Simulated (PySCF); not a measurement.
# H2S (hydrogen sulfide): CCSD(T)/SBKJC (core potential)

Aim: the vertical singlet–triplet gap of H2S (hydrogen sulfide) at CCSD(T)/SBKJC (core potential), from 2 runs. Input form: a Python script.

The results are computed with PySCF 2.14.0.

8 further runs of the same task are left out: 8 set aside as unsound or not needed.

**What is known from experiment.**

For the gas, Raman spectroscopy puts the symmetric stretch ν₁ at 2602 cm⁻¹ at room temperature, in a natural fluid inclusion that also holds CH₄, CO₂ and N₂ [3]. Infrared absorption of H₂S diluted in SF₆ has its characteristic peak at 2625 cm⁻¹ [2]. The first is assigned to ν₁ but lies roughly 10 cm⁻¹ below the value of the isolated molecule, as expected for a dense gas mixture. The second is a maximum within the rotational structure, not a band origin, and does not separate the symmetric from the antisymmetric stretch.

In ice at 10 K, H₂S formed from SO₂ and H atoms absorbs at 2559 cm⁻¹ [1]. A small band at 1860 cm⁻¹ in the deuterium experiment is assigned to the D–S stretch of solid D₂S [1]. Both belong to molecules with neighbours, which lower the stretching frequency, so the gas values suit a free-molecule calculation better. Harmonic S–H frequencies should be expected roughly 4% above the measured fundamentals.

Photofragment excitation of jet-cooled H₂S in argon gives a single rovibronic line, 0₀₀–1₁₀ (upper–lower), at 71877.7 cm⁻¹, and a feature dominated by 1₁₀–0₀₀ at 71916.5 cm⁻¹ [4]. The rotationless band origin lies between them. These lines test energy differences between specific levels, not a vertical excitation energy.

Sources

[1] "Chemical pathways of SO2 with hydrogen atoms on interstellar ice analogues" (2024, arXiv:2411.09129)
[2] "Electrochemical and Infrared Absorption Spectroscopy Detection of SF6 Decomposition Products" (2017, doi:10.3390/s17112627)
[3] "Phase transitions in natural C-O-H-N-S fluid inclusions - implications for gas mixtures and the behavior of solid H2S at low temperatures" (2021, doi:10.1038/s41467-021-27269-6)
[4] "Rotational and nuclear-spin level dependent photodissociation dynamics of H2S" (2021, doi:10.1038/s41467-021-24782-6)

The runs below aren't set against these values.

## 1. The molecule

H2S has 3 atoms, charge 0, and is taken as a singlet. SMILES: `S`. Geometry: relaxed at PBE0-D4/def2-TZVP.

Bond lengths: S1–H2 1.341 Å, S1–H3 1.341 Å. Angles: H2–S1–H3 92.3°.

## 2. A single-point energy at CCSD(T)/SBKJC (core potential)

Input file geometry.xyz:

```xyz
3

S      0.495500    -0.280600     0.243900
H      0.097900     0.997700     0.162400
H     -0.593400    -0.717100    -0.406300
```

Input file run.py:

```python
from pyscf import gto, scf, cc

mol = gto.Mole()
mol.atom = 'geometry.xyz'
mol.basis = 'sbkjc'
mol.max_memory = 1860
mol.verbose = 4
mol.spin = 0
mol.ecp = {'S': 'sbkjc'}
mol.build()

myscf = scf.RHF(mol)
myscf.conv_tol = 1e-10
myscf.kernel()
if not myscf.converged:
    myscf = myscf.newton().run(myscf.mo_coeff, myscf.mo_occ)

mycc = cc.CCSD(myscf)
mycc.kernel()
e_t = mycc.ccsd_t()
e_tot = mycc.e_tot + e_t
print('E = %.10f Eh' % e_tot)
```

Command:

```
$ OMP_NUM_THREADS=1 python run.py
```

The program printed:

```text
PySCF version 2.14.0

[INPUT] num. atoms = 3
[INPUT] num. electrons = 8
[INPUT] charge = 0
[INPUT] spin (= nelec alpha-beta = 2S) = 0
[INPUT] symmetry False subgroup None
[INPUT] Mole.unit = angstrom
[INPUT] Symbol           X                Y                Z      unit          X                Y                Z       unit  Magmom
[INPUT]  1 S      0.495500000000  -0.280600000000   0.243900000000 AA    0.936359294722  -0.530257150553   0.460904201781 Bohr   0.0
[INPUT]  2 H      0.097900000000   0.997700000000   0.162400000000 AA    0.185004187595   1.885379754479   0.306891522629 Bohr   0.0
[INPUT]  3 H     -0.593400000000  -0.717100000000  -0.406300000000 AA   -1.121363482317  -1.355122603926  -0.767795724411 Bohr   0.0

nuclear repulsion = 5.00813181249824
number of shells = 8
number of NR pGTOs = 22
number of NR cGTOs = 12
basis = sbkjc
ecp = {'S': 'sbkjc'}

[... 35 lines left out ...]
converged SCF energy = -11.0506729177533
[... 1 line left out ...]
******** <class 'pyscf.cc.ccsd.CCSD'> ********
CC2 = 0
CCSD nocc = 4, nmo = 12
max_cycle = 50
direct = 0
conv_tol = 1e-07
conv_tol_normt = 1e-05
diis_space = 6
diis_start_cycle = 0
diis_start_energy_diff = 1e+09
Init t2, MP2 energy = -11.0997961279126  E_corr(MP2) -0.0491232101592971
Init E_corr(CCSD) = -0.0491232101592993
cycle = 1  E_corr(CCSD) = -0.0590548953349058  dE = -0.00993168518  norm(t1,t2) = 0.03271
cycle = 2  E_corr(CCSD) = -0.061982080386115  dE = -0.00292718505  norm(t1,t2) = 0.0118746
cycle = 3  E_corr(CCSD) = -0.0636261683337027  dE = -0.00164408795  norm(t1,t2) = 0.0048763
cycle = 4  E_corr(CCSD) = -0.0636348700085263  dE = -8.70167482e-06  norm(t1,t2) = 0.000713035
cycle = 5  E_corr(CCSD) = -0.0636351379298057  dE = -2.67921279e-07  norm(t1,t2) = 0.000136486
cycle = 6  E_corr(CCSD) = -0.06363483373508  dE = 3.04194726e-07  norm(t1,t2) = 1.70447e-05
cycle = 7  E_corr(CCSD) = -0.0636347461832252  dE = 8.75518548e-08  norm(t1,t2) = 4.34468e-06
CCSD converged
E(CCSD) = -11.11430766393651  E_corr = -0.06363474618322522
CCSD(T) correction = -0.000470490831634172
E = -11.1147781548 Eh
```

It took 0.83 s on 1 thread of Arm Neoverse V1, shared host; peak memory 0.12 GiB.

## 3. The triplet at the same level

Input file calc.py:

```python
from pyscf import gto, cc

system = gto.M(
    atom=[
    ('S', (0.495500, -0.280600, 0.243900)),
    ('H', (0.097900, 0.997700, 0.162400)),
    ('H', (-0.593400, -0.717100, -0.406300)),
],
    charge=0,
    basis='sbkjc',
    verbose=3,
    spin=2,
    max_memory=1860,
    ecp={'S': 'sbkjc'},
)

hf = system.UHF()
hf.conv_tol = 1e-10
hf.kernel()
if not hf.converged:
    hf = hf.newton().run(hf.mo_coeff, hf.mo_occ)

mycc = cc.CCSD(hf)
mycc.kernel()
e_t = mycc.ccsd_t()
e_final = mycc.e_tot + e_t
print('E = %.10f Eh' % e_final)
```

Command:

```
$ OMP_NUM_THREADS=1 python calc.py
```

The program printed:

```text
WARN: HOMO 0.195603105898638 >= LUMO -0.170438608364092

converged SCF energy = -10.817690780925  <S^2> = 2.0129966  2S+1 = 3.0086519
E(UCCSD) = -10.87023150438711  E_corr = -0.05254072346211653
UCCSD(T) correction = -0.000521151743107455
E = -10.8707526561 Eh
```

It took 1.1 s on 1 thread of Arm Neoverse V1, shared host; peak memory 0.12 GiB.

## 4. What came out

At CCSD(T)/SBKJC (core potential):

```
                                                           quantity         value
                                              singlet: total energy  -11.11478 Eh
                      singlet: dipole moment (Hartree–Fock density)        2.06 D
                       singlet: HOMO energy (Hartree–Fock orbitals)     -10.60 eV
                       singlet: LUMO energy (Hartree–Fock orbitals)       4.90 eV
                     singlet: HOMO–LUMO gap (Hartree–Fock orbitals)      15.49 eV
                                        singlet: correlation energy     -64.1 mEh
                                            singlet: (T) correction     -0.47 mEh
                                             singlet: T1 diagnostic         0.007
                                              triplet: total energy  -10.87075 Eh
                      triplet: dipole moment (Hartree–Fock density)        1.30 D
triplet: HOMO energy (Hartree–Fock orbitals) (highest over α and β)      -3.59 eV
 triplet: LUMO energy (Hartree–Fock orbitals) (lowest over α and β)      -0.86 eV
                                        triplet: correlation energy     -53.1 mEh
                                            triplet: (T) correction     -0.52 mEh
                         triplet: ⟨S²⟩ of the reference determinant         2.013
                                             triplet: T1 diagnostic         0.010
                   vertical energy of the triplet above the singlet      6.640 eV
```

What this shows: At this shape the triplet lies 6.64 eV (641 kJ/mol) above the singlet. Mulliken charges (singlet) of the mean-field density run from -0.07 on S1 to +0.03 on H2; they depend strongly on the basis. The triples (singlet) make up 0.7 % of the correlation energy. Mulliken charges (triplet) of the mean-field density run from -0.13 on H3 to +0.26 on S1; they depend strongly on the basis. The triples (triplet) make up 1.0 % of the correlation energy.
